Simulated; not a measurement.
**CH₂Li (doublet): one geometry, many settings at scale of all distances = 0.863**

Aim: run CH₂Li (doublet) at one geometry under a spread of methods and options, and see what each costs and gives.

Computed with an electronic-structure code, Gaussian basis. Level: the settings change from run to run.

35 further runs of the same task are left out: 19 for a known fault of the program, 13 that didn't finish, 3 set aside as unsound or not needed.

### Step 1. The geometry

The geometry derives from a PBE0/def2-TZVP stationary point (not a proven minimum). All distances are scaled together.

4 atoms, charge 0, spin multiplicity 2.

Atoms are counted from 1 here; the program's logs count them from 0.

Bond lengths: C1–Li2 1.647 Å, C1–H3 0.949 Å, C1–H4 0.949 Å. Angles: Li2–C1–H3 127.2°, Li2–C1–H4 127.2°, H3–C1–H4 105.6°.

Geometry (Å):

| atom | x (Å) | y (Å) | z (Å) |
| --- | --- | --- | --- |
| C1 | 0.0000 | 0.0000 | 0.4902 |
| Li2 | 0.0000 | 0.0000 | -1.1573 |
| H3 | 0.0000 | 0.7561 | 1.0641 |
| H4 | 0.0000 | -0.7561 | 1.0641 |

### Step 2. CCSD on UHF/def2-SVPD

The input, in.yaml:

```yaml
crystal:
  periodic: [false, false, false]
  atoms:
    - {symbol: C, position_ang: [0.000000, 0.000000, 0.490193]}
    - {symbol: Li, position_ang: [0.000000, 0.000000, -1.157287]}
    - {symbol: H, position_ang: [0.000000, 0.756126, 1.064135]}
    - {symbol: H, position_ang: [0.000000, -0.756126, 1.064135]}
basis:
  gaussian: {orbitals: def2-SVPD, fitting: {mean_field: def2-universal-jkfit}}
magnetization: {spin_polarized: true, initial_magnetization: 1}
correlation: {method: ccsd, electrons: outside_noble_gas, diis_vectors: 2}
output: {forces: true}
```

The run is started by

```sh
> dft run in.yaml --threads 1 --pin off --events-out ev --progress --plain --max-ram 2393MiB
```

What it wrote, shortened:

```text
Functional definition: HF
  name "HF"
  cite "Fock, Z. Phys. 61, 126 (1930) doi:10.1007/BF01340294"
  parent pbe
[...]
162 factors; integrals over basis functions are off by at most 1.6e-1 eV
[...]
mean field -1260.15246005 eV, -46.3097487449 hartree, gradient 1.2e-6 eV, S^2 0.756294; 5 other end points of the search recorded, 0 dependent functions left out
determinant -1260.15246005 eV, -46.3097487449 hartree, with singles and doubles -1264.33115575 eV, -46.4633129794 hartree
determinant -1257.85997985 eV, -46.2255016515 hartree, with singles and doubles -1262.15515192 eV, -46.3833463137 hartree
determinant -1257.45313169 eV, -46.2105502574 hartree, with singles and doubles -1261.20109744 eV, -46.3482854579 hartree
determinant -1256.47939571 eV, -46.1747661199 hartree, with singles and doubles -1260.17009844 eV, -46.3103969435 hartree
2 core orbitals not correlated: weight in the atoms' cores, before any rotation towards them, 1.000 or more for the frozen orbitals, at most 0.000 for the correlated occupied ones
reference -1260.15246005 eV, -46.3097487449 hartree; 4, 3 occupied and 42, 43 virtual orbitals, 162 factors
second order -3.66587917 eV of doubles, -0.00000000 eV of singles
cycle   1  -4.16788139 eV  change   -1.5e-1 eV  update   1.8e-2
[...]
cycle  15  -4.18066771 eV  change   -3.3e-7 eV  update   1.1e-6
[...]
Total energy: -1264.33312776 eV, -46.4633854495 hartree
Atom 0 at     0.000000     0.000000     0.490193 Å, force    -0.000000    -0.000000    -5.442844 eV/Å
Atom 1 at     0.000000     0.000000    -1.157287 Å, force     0.000000     0.000000    -4.496989 eV/Å
Atom 2 at     0.000000     0.756126     1.064135 Å, force     0.000000     6.738773     4.969916 eV/Å
Atom 3 at     0.000000    -0.756126     1.064135 Å, force     0.000000    -6.738773     4.969916 eV/Å
Dipole moment:     0.000000    -0.000000    -0.950143 e Å
```

Run time: 1.8 s. Hardware: 1 thread of Arm Neoverse V2, shared host.

From the report: ⟨S²⟩ of the determinant 0.756 (pure doublet: 0.75); correlation -4.1807 eV; T1 0.013; largest double amplitude 0.03.

### Step 3. NEVPT4(SD)(3,7)/6-31G

The input, in.yaml:

```yaml
crystal:
  periodic: [false, false, false]
  atoms:
    - {symbol: C, position_ang: [0.000000, 0.000000, 0.490193]}
    - {symbol: Li, position_ang: [0.000000, 0.000000, -1.157287]}
    - {symbol: H, position_ang: [0.000000, 0.756126, 1.064135]}
    - {symbol: H, position_ang: [0.000000, -0.756126, 1.064135]}
basis:
  gaussian: {orbitals: 6-31G}
magnetization: {spin_polarized: false, initial_magnetization: 1}
correlation: {method: fic_nevpt4_sd, electrons: outside_noble_gas, active_space: {window: {electrons: 3, orbitals: 7}, states: [{multiplicity: 2, weights: [1, 1, 0.5, 0.5]}]}}
```

Same command.

What it wrote, shortened:

```text
Functional definition: HF
  name "HF"
  cite "Fock, Z. Phys. 61, 126 (1930) doi:10.1007/BF01340294"
  parent pbe
[...]
493 factors; integrals over basis functions are off by at most 9.1e-8 eV
[...]
mean field -1260.55390348 eV, -46.3245015189 hartree, gradient 2.5e-6 eV, S^2 0.750000; 0 other end points of the search recorded, 0 dependent functions left out
reference -1260.55390348 eV, -46.3245015189 hartree; 6, 5 occupied and 16, 17 virtual orbitals, 493 factors
state -1261.10134888 eV, -46.3446197661 hartree
state -1258.75556039 eV, -46.2584136292 hartree
state -1258.24380760 eV, -46.2396070610 hartree
state -1257.82411969 eV, -46.2241838147 hartree
state -1261.10134888 eV, -46.3446197661 hartree; corrected -1262.98631194 eV, -46.4138908810 hartree
state -1258.75556039 eV, -46.2584136292 hartree; corrected -1260.68010540 eV, -46.3291393538 hartree
state -1258.24380760 eV, -46.2396070610 hartree; corrected -1259.98286564 eV, -46.3035162651 hartree
state -1257.82411969 eV, -46.2241838147 hartree; corrected -1259.61895804 eV, -46.2901429077 hartree
Total energy: -1261.15577639 eV, -46.3466199404 hartree
```

It took 1.9 s on 1 thread of Arm Neoverse V2, shared host.

From the report: 48 determinants; active occupations (of the averaged states) 1.47, 1.13, 0.33, 0.05, 0.01, 0.00, 0.00.

### Step 4. HF/def2-mTZVP

The input, in.yaml:

```yaml
crystal:
  periodic: [false, false, false]
  atoms:
    - {symbol: C, position_ang: [0.000000, 0.000000, 0.490193]}
    - {symbol: Li, position_ang: [0.000000, 0.000000, -1.157287]}
    - {symbol: H, position_ang: [0.000000, 0.756126, 1.064135]}
    - {symbol: H, position_ang: [0.000000, -0.756126, 1.064135]}
basis:
  gaussian: {orbitals: def2-mTZVP}
magnetization: {spin_polarized: false, initial_magnetization: 1}
hamiltonian: {xc: hf}
scf: {lower_state_search: full}
output: {orbitals: {seedname: orbitals}}
```

Launched as before.

What it wrote:

```text
Functional definition: HF
  name "HF"
  cite "Fock, Z. Phys. 61, 126 (1930) doi:10.1007/BF01340294"
  parent pbe
  exchange = exact_x
  correlation = 0
348 factors; integrals over basis functions are off by at most 1.0e-3 eV
mean field evaluation 1: about -1259.2737 eV, gradient 2.8e1 eV
mean field evaluation 2: about -1259.2816 eV, gradient 2.8e1 eV
mean field evaluation 4: about -1261.1203 eV, gradient 7.7e0 eV
mean field evaluation 8: about -1261.3269 eV, gradient 3.2e-2 eV
mean field evaluation 16: about -1195.8942 eV, gradient 6.1e1 eV
mean field evaluation 32: about -1260.4668 eV, gradient 1.5e1 eV
mean field -1261.32682279 eV, -46.3529057793 hartree, gradient 2.4e-5 eV, S^2 0.750000; 3 other end points of the search recorded, 0 dependent functions left out
reference -1261.32682279 eV, -46.3529057793 hartree; 6, 5 occupied and 27, 28 virtual orbitals, 348 factors
Total energy: -1261.32682279 eV, -46.3529057793 hartree
```

Wall time 0.15 s (1 thread of Arm Neoverse V2, shared host).

### Step 5. CCSD on UHF/def2-SVPD

The input, in.yaml:

```yaml
crystal:
  periodic: [false, false, false]
  atoms:
    - {symbol: C, position_ang: [0.000000, 0.000000, 0.490193]}
    - {symbol: Li, position_ang: [0.000000, 0.000000, -1.157287]}
    - {symbol: H, position_ang: [0.000000, 0.756126, 1.064135]}
    - {symbol: H, position_ang: [0.000000, -0.756126, 1.064135]}
basis:
  gaussian: {orbitals: def2-SVPD, point_charges: [{charge: 0.50, position_ang: [3.095, 0.717, 0.457]}]}
magnetization: {spin_polarized: true, initial_magnetization: 1}
correlation: {method: ccsd, electrons: outside_noble_gas}
output: {forces: true}
```

Same command.

What it wrote, shortened:

```text
Functional definition: HF
  name "HF"
  cite "Fock, Z. Phys. 61, 126 (1930) doi:10.1007/BF01340294"
  parent pbe
[...]
527 factors; integrals over basis functions are off by at most 8.1e-4 eV
[...]
mean field -1260.47946065 eV, -46.3217657951 hartree, gradient 4.4e-6 eV, S^2 0.756698; 2 other end points of the search recorded, 0 dependent functions left out
determinant -1260.47946065 eV, -46.3217657951 hartree, with singles and doubles -1264.65783540 eV, -46.4753182350 hartree
determinant -1258.35758441 eV, -46.2437882818 hartree, with singles and doubles -1262.64863184 eV, -46.4014813660 hartree
2 core orbitals not correlated: weight in the atoms' cores, before any rotation towards them, 1.000 or more for the frozen orbitals, at most 0.000 for the correlated occupied ones
reference -1260.47946065 eV, -46.3217657951 hartree; 4, 3 occupied and 42, 43 virtual orbitals, 527 factors
second order -3.66525563 eV of doubles, -0.00000000 eV of singles
cycle   1  -4.16561604 eV  change   -1.4e-1 eV  update   1.9e-2
[...]
cycle  15  -4.17890652 eV  change    1.9e-7 eV  update   9.6e-7
[...]
Total energy: -1264.65836717 eV, -46.4753377773 hartree
Atom 0 at     0.000000     0.000000     0.490193 Å, force     0.885767     0.146568    -5.329305 eV/Å
Atom 1 at     0.000000     0.000000    -1.157287 Å, force    -0.253599    -0.070677    -4.680302 eV/Å
Atom 2 at     0.000000     0.756126     1.064135 Å, force    -0.187819     6.723622     5.010535 eV/Å
Atom 3 at     0.000000    -0.756126     1.064135 Å, force    -0.155702    -6.724797     4.924687 eV/Å
Dipole moment:    -0.221456    -0.040042    -0.940070 e Å
```

Wall time 3.1 s (1 thread of Arm Neoverse V2, shared host).

From the report: ⟨S²⟩ of the determinant 0.757 (pure doublet: 0.75); correlation -4.1789 eV; T1 0.013; largest double amplitude 0.03.

### Step 6. CCSD(T)/6-31G

The input, in.yaml:

```yaml
crystal:
  periodic: [false, false, false]
  atoms:
    - {symbol: C, position_ang: [0.000000, 0.000000, 0.490193]}
    - {symbol: Li, position_ang: [0.000000, 0.000000, -1.157287]}
    - {symbol: H, position_ang: [0.000000, 0.756126, 1.064135]}
    - {symbol: H, position_ang: [0.000000, -0.756126, 1.064135]}
basis:
  gaussian: {orbitals: 6-31G}
magnetization: {spin_polarized: false, initial_magnetization: 1}
hamiltonian: {xc: {name: B3LYP}}
correlation: {method: ccsd_t, electrons: outside_noble_gas}
accuracy: high
scf: {lower_state_search: off}
```

Same command.

What it wrote, shortened:

```text
Functional definition: B3LYP
  name "B3LYP"
  cite "Stephens, Devlin, Chabalowski & Frisch, J. Phys. Chem. 98, 11623 (1994) doi:10.1021/j100096a001"
  cite "Becke, Phys. Rev. A 38, 3098 (1988) doi:10.1103/PhysRevA.38.3098"
  cite "Lee, Yang & Parr, Phys. Rev. B 37, 785 (1988) doi:10.1103/PhysRevB.37.785"
  cite "Vosko, Wilk & Nusair, Can. J. Phys. 58, 1200 (1980) doi:10.1139/p80-159"
[...]
534 factors; integrals over basis functions are off by at most 2.6e-9 eV
[...]
mean field -1270.04975298 eV, -46.6734675513 hartree, gradient 4.7e-9 eV, S^2 0.750000; 0 other end points of the search recorded, 0 dependent functions left out
2 core orbitals not correlated: weight in the atoms' cores, before any rotation towards them, 1.000 or more for the frozen orbitals, at most 0.000 for the correlated occupied ones
reference -1260.46508196 eV, -46.3212373880 hartree; 4, 3 occupied and 16, 17 virtual orbitals, 534 factors
second order -2.07012610 eV of doubles, -0.07256232 eV of singles
cycle   1  -2.37378613 eV  change   -2.3e-1 eV  update   3.8e-2
[...]
cycle  26  -2.48345788 eV  change  -9.7e-11 eV  update  7.2e-10
perturbative correction -0.04131726 eV, -0.0015183812 hartree
Total energy: -1262.98985710 eV, -46.4140211630 hartree
Checks for a lower state left out: stability, starts, cluster_reference, orbital_swaps, neighbouring_geometries, increment
```

Run time: 1.5 s. Hardware: 1 thread of Arm Neoverse V2, shared host.

From the report: correlation -2.5248 eV; T1 0.016; largest double amplitude 0.04. The orbitals are Kohn-Sham ones, so correlation energy and T1 don't compare with those on Hartree-Fock orbitals.

### Step 7. CCSDT(Q)/B on UHF/6-31G*

The input, in.yaml:

```yaml
crystal:
  periodic: [false, false, false]
  atoms:
    - {symbol: C, position_ang: [0.000000, 0.000000, 0.490193]}
    - {symbol: Li, position_ang: [0.000000, 0.000000, -1.157287]}
    - {symbol: H, position_ang: [0.000000, 0.756126, 1.064135]}
    - {symbol: H, position_ang: [0.000000, -0.756126, 1.064135]}
basis:
  gaussian: {orbitals: "6-31G*"}
magnetization: {spin_polarized: true, initial_magnetization: 1}
correlation: {method: ccsdt_q_b, electrons: valence, diis_vectors: 4}
```

Same command.

What it wrote, shortened:

```text
Functional definition: HF
  name "HF"
  cite "Fock, Z. Phys. 61, 126 (1930) doi:10.1007/BF01340294"
  parent pbe
[...]
615 factors; integrals over basis functions are off by at most 2.3e-7 eV
[...]
mean field -1260.93308469 eV, -46.3384361712 hartree, gradient 1.0e-5 eV, S^2 0.755261; 6 other end points of the search recorded, 0 dependent functions left out
determinant -1260.93308469 eV, -46.3384361712 hartree, with singles and doubles -1264.60576813 eV, -46.4734047982 hartree
determinant -1258.44435784 eV, -46.2469771466 hartree, with singles and doubles -1262.24665492 eV, -46.3867089868 hartree
determinant -1258.31655790 eV, -46.2422805852 hartree, with singles and doubles -1261.67220997 eV, -46.3655985242 hartree
determinant -1258.09853603 eV, -46.2342684292 hartree, with singles and doubles -1261.09648344 eV, -46.3444409644 hartree
determinant -1257.30217368 eV, -46.2050026527 hartree, with singles and doubles -1260.66743496 eV, -46.3286737236 hartree
1 core orbitals not correlated: weight in the atoms' cores, before any rotation towards them, 1.000 or more for the frozen orbitals, at most 0.000 for the correlated occupied ones
reference -1260.93308469 eV, -46.3384361712 hartree; 5, 4 occupied and 28, 29 virtual orbitals, 615 factors
second order -3.22167385 eV of doubles, -0.00000000 eV of singles
cycle   1  -3.55874311 eV  change   -3.4e-1 eV  update   4.6e-2
[...]
cycle  22  -3.76666763 eV  change  -6.8e-11 eV  update   9.5e-7
perturbative correction -0.00352133 eV, -0.0001294066 hartree
Total energy: -1264.70327365 eV, -46.4769880599 hartree
```

It took 9 s on 1 thread of Arm Neoverse V2, shared host.

From the report: ⟨S²⟩ of the determinant 0.755 (pure doublet: 0.75); correlation -3.7702 eV; T1 0.013; largest double amplitude 0.03.

### Step 8. The runs in one table

Where basis and cores are those of an earlier FCI/6-31G run (-1263.0252 eV), and the state is the same kind, the miss against it is given.

| level | correlated | functions | energy (eV) | from FCI (meV) | time |
| --- | --- | --- | --- | --- | --- |
| CCSD on UHF/def2-SVPD | outside noble gas | 48 | -1264.3331 |  | 1.8 s |
| NEVPT4(SD)(3,7)/6-31G (mean of several states) | outside noble gas | 22 | -1261.1558 |  | 1.9 s |
| HF/def2-mTZVP |  | 33 | -1261.3268 |  | 0.15 s |
| CCSD on UHF/def2-SVPD (beside a point charge) | outside noble gas | 48 | -1264.6584 |  | 3.1 s |
| CCSD(T)/6-31G (on B3LYP orbitals) | outside noble gas | 22 | -1262.9899 | 35.3 | 1.5 s |
| CCSDT(Q)/B on UHF/6-31G* | valence | 34 | -1264.7033 |  | 9 s |

### Step 9. What came out

| quantity | value |
| --- | --- |
| runs | 6 |
| quickest | HF/def2-mTZVP, 0.15 s |
| slowest | CCSDT(Q)/B on UHF/6-31G*, 9 s |

What this shows: Total energies in different bases, with other cores or another treatment of relativity can't be set against each other. CCSDT(Q)/B on UHF/6-31G* took 60 times as long as HF/def2-mTZVP; the jobs differ in more than the method. Cores frozen from Kohn-Sham orbitals shift the total energy.
